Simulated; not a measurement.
# SiH₂F (doublet): B2PLYP, RPA-PBE over vertical spin and charge gaps and displaced geometries, cc-pVDZ

How well do these functionals follow the top wave-function level for SiH₂F (doublet) over vertical spin and charge gaps and displaced geometries?

The runs use an electronic-structure code, Gaussian basis; cc-pVDZ, all electrons in the functionals, frozen cores in the correlation of double hybrids and RPA.

To be run: B2PLYP, RPA-PBE, at charge 0, doublet; charge 0, quartet; charge 1, singlet; charge 1, triplet; displaced geometry v1; displaced geometry v2.

36 further runs of the same task are left out: 13 for a known fault of the program, 8 that didn't finish, 15 set aside as unsound or not needed. Runs told in other sessions of the task aren't counted.

## Step 1: What is computed

The geometry is a PBE0/def2-TZVP stationary point (not a proven minimum).

4 atoms, charge 0, spin multiplicity 2.

Atoms are counted from 1 here; the program's logs count them from 0.

Bond lengths: Si1–F2 1.599 Å, Si1–H3 1.463 Å, Si1–H4 1.463 Å. Angles: F2–Si1–H3 115.4°, F2–Si1–H4 115.4°, H3–Si1–H4 129.1°.

No dispersion term is added.

The geometry shown and the zero of energy belong to the point charge 0, doublet. The yardstick, UCCSDT(Q), and other wave-function levels (R restricted, U unrestricted, valence and pair active spaces) come from earlier runs.

## Step 2: B2PLYP, charge 0, doublet

Contents of in.yaml:

```yaml
crystal:
  periodic: [false, false, false]
  atoms:
    - {symbol: Si, position_ang: [0.000000, 0.000000, 0.593067]}
    - {symbol: F, position_ang: [0.000000, 0.000000, -1.006354]}
    - {symbol: H, position_ang: [0.000000, 1.321394, 1.221565]}
    - {symbol: H, position_ang: [0.000000, -1.321394, 1.221565]}
basis:
  gaussian: {orbitals: cc-pVDZ}
magnetization: {spin_polarized: true, initial_magnetization: 1}
hamiltonian: {xc: {name: B2PLYP}}
correlation: {electrons: outside_noble_gas}
```

Launch:

```bash
$ dft run in.yaml --threads 1 --pin off --events-out ev --progress --plain --max-ram 2393MiB
```

What it wrote:

```text
Functional definition: B2PLYP
  name "B2PLYP"
  cite "Grimme, J. Chem. Phys. 124, 034108 (2006) doi:10.1063/1.2148954"
  cite "Becke, Phys. Rev. A 38, 3098 (1988) doi:10.1103/PhysRevA.38.3098"
  cite "Lee, Yang & Parr, Phys. Rev. B 37, 785 (1988) doi:10.1103/PhysRevB.37.785"
  parameter a = 0.53
  parameter c = 0.27
  exchange = (1 - a)*b88_x + a*exact_x
  correlation = (1 - c)*lyp_c + c*(mp2_os + mp2_ss)
398 factors; integrals over basis functions are off by at most 1.1e-3 eV
mean field evaluation 1: about -10617.0170 eV, gradient 1.8e1 eV
mean field evaluation 2: about -10617.0401 eV, gradient 1.8e1 eV
mean field evaluation 4: about -10618.0633 eV, gradient 8.3e-1 eV
mean field evaluation 8: about -10618.0734 eV, gradient 1.4e-2 eV
mean field evaluation 16: about -10618.0734 eV, gradient 1.2e-5 eV
mean field -10618.07342532 eV, -390.2070011920 hartree, gradient 2.4e-6 eV, S^2 0.759002; 0 other end points of the search recorded, 0 dependent functions left out
6 core orbitals not correlated: weight in the atoms' cores, before any rotation towards them, 1.000 or more for the frozen orbitals, at most 0.000 for the correlated occupied ones
reference -10618.07354652 eV, -390.2070056457 hartree; 7, 6 occupied and 29, 30 virtual orbitals, 398 factors
second order -9.08059790 eV of doubles, -0.00000000 eV of singles
Total energy: -10620.52530795 eV, -390.2971062166 hartree
```

Run time: 2.1 s. Hardware: 1 thread of Arm Neoverse N1, shared host.

From the report: ⟨S²⟩ of the determinant 0.759 (pure doublet: 0.75).

## Step 3: B2PLYP, charge 0, quartet

in.yaml, as its differences from that of step 2:

```diff
@@ -9,3 +9,3 @@
   gaussian: {orbitals: cc-pVDZ}
-magnetization: {spin_polarized: true, initial_magnetization: 1}
+magnetization: {spin_polarized: true, initial_magnetization: 3}
 hamiltonian: {xc: {name: B2PLYP}}
```

Same command.

What it wrote:

```text
Functional definition: B2PLYP
  name "B2PLYP"
  cite "Grimme, J. Chem. Phys. 124, 034108 (2006) doi:10.1063/1.2148954"
  cite "Becke, Phys. Rev. A 38, 3098 (1988) doi:10.1103/PhysRevA.38.3098"
  cite "Lee, Yang & Parr, Phys. Rev. B 37, 785 (1988) doi:10.1103/PhysRevB.37.785"
  parameter a = 0.53
  parameter c = 0.27
  exchange = (1 - a)*b88_x + a*exact_x
  correlation = (1 - c)*lyp_c + c*(mp2_os + mp2_ss)
398 factors; integrals over basis functions are off by at most 1.1e-3 eV
mean field evaluation 1: about -10609.3136 eV, gradient 1.4e1 eV
mean field evaluation 2: about -10609.3510 eV, gradient 1.4e1 eV
mean field evaluation 4: about -10610.3743 eV, gradient 2.8e0 eV
mean field evaluation 8: about -10610.6704 eV, gradient 3.9e-1 eV
mean field evaluation 16: about -10610.6841 eV, gradient 6.2e-4 eV
mean field -10610.68414709 eV, -389.9354502255 hartree, gradient 2.7e-6 eV, S^2 3.762659; 0 other end points of the search recorded, 0 dependent functions left out
6 core orbitals not correlated: weight in the atoms' cores, before any rotation towards them, 1.000 or more for the frozen orbitals, at most 0.000 for the correlated occupied ones
reference -10610.68427555 eV, -389.9354549465 hartree; 8, 5 occupied and 28, 31 virtual orbitals, 398 factors
second order -9.08185022 eV of doubles, -0.00000000 eV of singles
Total energy: -10613.13637511 eV, -390.0255679431 hartree
```

Wall time 2.2 s (1 thread of Arm Neoverse N1, shared host).

From the report: ⟨S²⟩ of the determinant 3.763 (pure quartet: 3.75).

From charge 0, doublet: +7.389 eV.

## Step 4: B2PLYP, charge 1, singlet

in.yaml, as its differences from that of step 3:

```diff
@@ -9,3 +9,3 @@
   gaussian: {orbitals: cc-pVDZ}
-magnetization: {spin_polarized: true, initial_magnetization: 3}
+total_charge: 1
 hamiltonian: {xc: {name: B2PLYP}}
```

The command is unchanged.

What it wrote:

```text
Functional definition: B2PLYP
  name "B2PLYP"
  cite "Grimme, J. Chem. Phys. 124, 034108 (2006) doi:10.1063/1.2148954"
  cite "Becke, Phys. Rev. A 38, 3098 (1988) doi:10.1103/PhysRevA.38.3098"
  cite "Lee, Yang & Parr, Phys. Rev. B 37, 785 (1988) doi:10.1103/PhysRevB.37.785"
  parameter a = 0.53
  parameter c = 0.27
  exchange = (1 - a)*b88_x + a*exact_x
  correlation = (1 - c)*lyp_c + c*(mp2_os + mp2_ss)
398 factors; integrals over basis functions are off by at most 1.1e-3 eV
mean field evaluation 1: about -10602.6714 eV, gradient 7.0e1 eV
mean field evaluation 2: about -10602.6710 eV, gradient 7.0e1 eV
mean field evaluation 4: about -10610.6978 eV, gradient 4.7e0 eV
mean field evaluation 8: about -10610.7506 eV, gradient 1.4e-1 eV
mean field evaluation 16: about -10610.7507 eV, gradient 3.4e-6 eV
mean field -10610.75066682 eV, -389.9378947806 hartree, gradient 3.4e-6 eV, S^2 0.000000; 0 other end points of the search recorded, 0 dependent functions left out
6 core orbitals not correlated: weight in the atoms' cores, before any rotation towards them, 1.000 or more for the frozen orbitals, at most 0.000 for the correlated occupied ones
reference -10610.75077238 eV, -389.9378986596 hartree; 6, 6 occupied and 30, 30 virtual orbitals, 398 factors
second order -9.01442874 eV of doubles, -0.00000000 eV of singles
Total energy: -10613.18466814 eV, -390.0273426790 hartree
```

Wall time 1.3 s (1 thread of Arm Neoverse N1, shared host).

From charge 0, doublet: +7.341 eV.

## Step 5: B2PLYP, charge 1, triplet

in.yaml, as its differences from that of step 4:

```diff
@@ -10,2 +10,3 @@
 total_charge: 1
+magnetization: {spin_polarized: true, initial_magnetization: 2}
 hamiltonian: {xc: {name: B2PLYP}}
```

Same command.

What it wrote:

```text
Functional definition: B2PLYP
  name "B2PLYP"
  cite "Grimme, J. Chem. Phys. 124, 034108 (2006) doi:10.1063/1.2148954"
  cite "Becke, Phys. Rev. A 38, 3098 (1988) doi:10.1103/PhysRevA.38.3098"
  cite "Lee, Yang & Parr, Phys. Rev. B 37, 785 (1988) doi:10.1103/PhysRevB.37.785"
  parameter a = 0.53
  parameter c = 0.27
  exchange = (1 - a)*b88_x + a*exact_x
  correlation = (1 - c)*lyp_c + c*(mp2_os + mp2_ss)
398 factors; integrals over basis functions are off by at most 1.1e-3 eV
mean field evaluation 1: about -10595.8581 eV, gradient 5.1e1 eV
mean field evaluation 2: about -10595.9127 eV, gradient 5.0e1 eV
mean field evaluation 4: about -10604.6006 eV, gradient 6.5e0 eV
mean field evaluation 8: about -10604.8749 eV, gradient 8.6e-2 eV
mean field evaluation 16: about -10604.8750 eV, gradient 1.1e-4 eV
mean field evaluation 32: about -10533.6929 eV, gradient 5.0e1 eV
mean field -10604.87504379 eV, -389.7219696168 hartree, gradient 2.2e-6 eV, S^2 2.013853; 2 other end points of the search recorded, 0 dependent functions left out
6 core orbitals not correlated: weight in the atoms' cores, before any rotation towards them, 1.000 or more for the frozen orbitals, at most 0.000 for the correlated occupied ones
reference -10604.87516231 eV, -389.7219739724 hartree; 7, 5 occupied and 29, 31 virtual orbitals, 398 factors
second order -9.37456925 eV of doubles, -0.00000000 eV of singles
Total energy: -10607.40629601 eV, -389.8149914201 hartree
```

Run time: 3.7 s. Hardware: 1 thread of Arm Neoverse N1, shared host.

From the report: ⟨S²⟩ of the determinant 2.014 (pure triplet: 2.00).

From charge 0, doublet: +13.119 eV.

## Step 6: B2PLYP, displaced geometry v1

Contents of in.yaml:

```yaml
crystal:
  periodic: [false, false, false]
  atoms:
    - {symbol: Si, position_ang: [0.000497, 0.005763, 0.598978]}
    - {symbol: F, position_ang: [-0.000336, -0.010379, -1.011596]}
    - {symbol: H, position_ang: [0.047628, 1.370325, 1.173710]}
    - {symbol: H, position_ang: [-0.055149, -1.335278, 1.203512]}
basis:
  gaussian: {orbitals: cc-pVDZ}
magnetization: {spin_polarized: true, initial_magnetization: 1}
hamiltonian: {xc: {name: B2PLYP}}
correlation: {electrons: outside_noble_gas}
```

Launched as before.

What it wrote:

```text
Functional definition: B2PLYP
  name "B2PLYP"
  cite "Grimme, J. Chem. Phys. 124, 034108 (2006) doi:10.1063/1.2148954"
  cite "Becke, Phys. Rev. A 38, 3098 (1988) doi:10.1103/PhysRevA.38.3098"
  cite "Lee, Yang & Parr, Phys. Rev. B 37, 785 (1988) doi:10.1103/PhysRevB.37.785"
  parameter a = 0.53
  parameter c = 0.27
  exchange = (1 - a)*b88_x + a*exact_x
  correlation = (1 - c)*lyp_c + c*(mp2_os + mp2_ss)
398 factors; integrals over basis functions are off by at most 1.0e-3 eV
mean field evaluation 1: about -10616.9832 eV, gradient 1.8e1 eV
mean field evaluation 2: about -10617.0056 eV, gradient 1.8e1 eV
mean field evaluation 4: about -10618.0690 eV, gradient 8.2e-1 eV
mean field evaluation 8: about -10618.0796 eV, gradient 1.6e-2 eV
mean field evaluation 16: about -10618.0796 eV, gradient 2.3e-5 eV
mean field -10618.07962365 eV, -390.2072289764 hartree, gradient 2.9e-6 eV, S^2 0.759378; 0 other end points of the search recorded, 0 dependent functions left out
6 core orbitals not correlated: weight in the atoms' cores, before any rotation towards them, 1.000 or more for the frozen orbitals, at most 0.000 for the correlated occupied ones
reference -10618.07974430 eV, -390.2072334102 hartree; 7, 6 occupied and 29, 30 virtual orbitals, 398 factors
second order -9.09697894 eV of doubles, -0.00000000 eV of singles
Total energy: -10620.53592862 eV, -390.2974965188 hartree
```

Wall time 2.1 s (1 thread of Arm Neoverse N1, shared host).

From the report: ⟨S²⟩ of the determinant 0.759 (pure doublet: 0.75).

From charge 0, doublet: -0.011 eV.

## Step 7: B2PLYP, displaced geometry v2

Contents of in.yaml:

```yaml
crystal:
  periodic: [false, false, false]
  atoms:
    - {symbol: Si, position_ang: [0.065713, -0.001118, 0.588067]}
    - {symbol: F, position_ang: [-0.099161, 0.007256, -0.999760]}
    - {symbol: H, position_ang: [-0.022541, 1.296226, 1.219979]}
    - {symbol: H, position_ang: [0.060568, -1.401832, 1.238193]}
basis:
  gaussian: {orbitals: cc-pVDZ}
magnetization: {spin_polarized: true, initial_magnetization: 1}
hamiltonian: {xc: {name: B2PLYP}}
correlation: {electrons: outside_noble_gas}
```

Same command.

What it wrote:

```text
Functional definition: B2PLYP
  name "B2PLYP"
  cite "Grimme, J. Chem. Phys. 124, 034108 (2006) doi:10.1063/1.2148954"
  cite "Becke, Phys. Rev. A 38, 3098 (1988) doi:10.1103/PhysRevA.38.3098"
  cite "Lee, Yang & Parr, Phys. Rev. B 37, 785 (1988) doi:10.1103/PhysRevB.37.785"
  parameter a = 0.53
  parameter c = 0.27
  exchange = (1 - a)*b88_x + a*exact_x
  correlation = (1 - c)*lyp_c + c*(mp2_os + mp2_ss)
398 factors; integrals over basis functions are off by at most 1.2e-3 eV
mean field evaluation 1: about -10616.9741 eV, gradient 1.8e1 eV
mean field evaluation 2: about -10616.9964 eV, gradient 1.8e1 eV
mean field evaluation 4: about -10618.0475 eV, gradient 8.5e-1 eV
mean field evaluation 8: about -10618.0584 eV, gradient 2.2e-2 eV
mean field evaluation 16: about -10618.0584 eV, gradient 6.1e-5 eV
mean field -10618.05843971 eV, -390.2064504809 hartree, gradient 6.9e-6 eV, S^2 0.758023; 0 other end points of the search recorded, 0 dependent functions left out
6 core orbitals not correlated: weight in the atoms' cores, before any rotation towards them, 1.000 or more for the frozen orbitals, at most 0.000 for the correlated occupied ones
reference -10618.05856058 eV, -390.2064549227 hartree; 7, 6 occupied and 29, 30 virtual orbitals, 398 factors
second order -9.07708334 eV of doubles, -0.00000000 eV of singles
Total energy: -10620.50937308 eV, -390.2965206210 hartree
```

Run time: 2.2 s. Hardware: 1 thread of Arm Neoverse N1, shared host.

From the report: ⟨S²⟩ of the determinant 0.758 (pure doublet: 0.75).

From charge 0, doublet: +0.016 eV.

[end of part 1 of 2]
